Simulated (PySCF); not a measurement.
CH2F2, charge -1, doublet, at the geometry of the source list (a state made from the parent by changing its charge; the spin is typed, not shown lowest) (in this run its highest filled SCF level lies above zero, so its values depend strongly on the basis, on diffuse functions most of all); PBE/6-31G** in PySCF.

Here is a job for PySCF.
```python
from pyscf import gto, scf, dft

mol = gto.Mole()
mol.atom = '''
    F    -1.066300   -0.744400   -0.067500
    C    -0.002300    0.074600    0.008200
    F     1.109400   -0.676100   -0.088800
    H    -0.008300    0.572800    0.987100
    H    -0.032500    0.773100   -0.839000
'''
mol.basis = '6-31g**'
mol.charge = -1
mol.spin = 1
mol.verbose = 4
mol.build()

mf = dft.UKS(mol)
mf.xc = 'pbe'
mf.init_guess = '1e'
mf = mf.newton()
mf.kernel()
```

It wrote (shortened):

```
PySCF version 2.14.0

[INPUT] verbose = 4
[INPUT] num. atoms = 5
[INPUT] num. electrons = 27
[INPUT] charge = -1
[INPUT] spin (= nelec alpha-beta = 2S) = 1
[INPUT] symmetry False subgroup None
[INPUT] Mole.unit = angstrom
[INPUT] Symbol           X                Y                Z      unit          X                Y                Z       unit  Magmom
[INPUT]  1 F     -1.066300000000  -0.744400000000  -0.067500000000 AA   -2.015014966624  -1.406712127126  -0.127556513408 Bohr   0.0
[INPUT]  2 C     -0.002300000000   0.074600000000   0.008200000000 AA   -0.004346370086   0.140973568893   0.015495754221 Bohr   0.0
[INPUT]  3 F      1.109400000000  -0.676100000000  -0.088800000000 AA    2.096462162592  -1.277643832818  -0.167807679861 Bohr   0.0
[INPUT]  4 H     -0.008300000000   0.572800000000   0.987100000000 AA   -0.015684726834   1.082435124151   1.865348657558 Bohr   0.0
[INPUT]  5 H     -0.032500000000   0.773100000000  -0.839000000000 AA   -0.061416099048   1.460947266901  -1.585480218510 Bohr   0.0

nuclear repulsion = 77.8198093888014
number of shells = 24
number of NR pGTOs = 95
number of NR cGTOs = 52
basis = 6-31g**
ecp = {}

******** <class 'pyscf.soscf.newton_ah.SecondOrderUKS'> ********
method = SecondOrderUKS
initial guess = 1e
damping factor = 0
level_shift factor = 0
DIIS = <class 'pyscf.scf.diis.CDIIS'>
diis_start_cycle = 1
diis_space = 8
diis_damp = 0
SCF conv_tol = 1e-09
SCF conv_tol_grad = None
SCF max_cycles = 50
direct_scf = True
direct_scf_tol = 1e-13
number electrons alpha = 14  beta = 13
XC library pyscf.dft.libxc version 7.1.2
    S. Lehtola, C. Steigemann, M. J. T. Oliveira, and M. A. L. Marques,  SoftwareX 7, 1–5 (2018)
XC functionals = pbe
    J. P. Perdew, K. Burke, and M. Ernzerhof,  Phys. Rev. Lett. 77, 3865 (1996)
    J. P. Perdew, K. Burke, and M. Ernzerhof,  Phys. Rev. Lett. 78, 1396 (1997)
    J. P. Perdew, K. Burke, and M. Ernzerhof,  Phys. Rev. Lett. 77, 3865 (1996)
    J. P. Perdew, K. Burke, and M. Ernzerhof,  Phys. Rev. Lett. 78, 1396 (1997)
radial grids:
    Treutler-Ahlrichs [JCP 102, 346 (1995); DOI:10.1063/1.469408] (M4) radial grids

becke partition: Becke, JCP 88, 2547 (1988); DOI:10.1063/1.454033
pruning grids: <function nwchem_prune>
grids dens level: 3
symmetrized grids: False
atomic radii adjust function: <function treutler_atomic_radii_adjust>
small_rho_cutoff = 0
******** <class 'pyscf.dft.uks.UKS'> Newton solver flags ********
SCF tol = 1e-09
conv_tol_grad = None
max. SCF cycles = 50
direct_scf = True
direct_scf_tol = 1e-13
max_cycle_inner = 12
max_stepsize = 0.05
ah_start_tol = 1e+09
ah_level_shift = 0
ah_conv_tol = 1e-12
ah_lindep = 1e-14
ah_start_cycle = 1
ah_max_cycle = 40
ah_grad_trust_region = 2.5
kf_interval = 4
kf_trust_region = 5
canonicalization = True
Set conv_tol_grad to 3.16228e-05
Initial guess from hcore.

tot grids = 62264
Initial guess E= -204.659286731592  |g|= 6.21152
macro= 0  E= -228.880477107553  delta_E= -24.2212  |g|= 4.37525  3 KF 15 JK
macro= 1  E= -234.779063531102  delta_E= -5.89859  |g|= 1.35957  3 KF 15 JK
macro= 2  E= -237.029906303132  delta_E= -2.25084  |g|= 0.974446  3 KF 15 JK
macro= 3  E= -238.094236251596  delta_E= -1.06433  |g|= 0.561279  3 KF 16 JK
macro= 4  E= -238.501746961885  delta_E= -0.407511  |g|= 0.151817  3 KF 18 JK
macro= 5  E= -238.525761215662  delta_E= -0.0240143  |g|= 0.0424555  3 KF 13 JK
macro= 6  E= -238.528804525437  delta_E= -0.00304331  |g|= 0.0166273  3 KF 16 JK
macro= 7  E= -238.528865234545  delta_E= -6.07091e-05  |g|= 0.000109542  3 KF 22 JK
macro= 8  E= -238.528865234544  delta_E= 6.82121e-13  |g|= 8.93454e-06  1 KF 2 JK
Canonicalize SCF orbitals
macro X = 9  E=-238.528865234544  |g|= 8.93454e-06  total 26 KF 142 JK
converged SCF energy = -238.528865234544  <S^2> = 0.75265045  2S+1 = 2.0026487
```
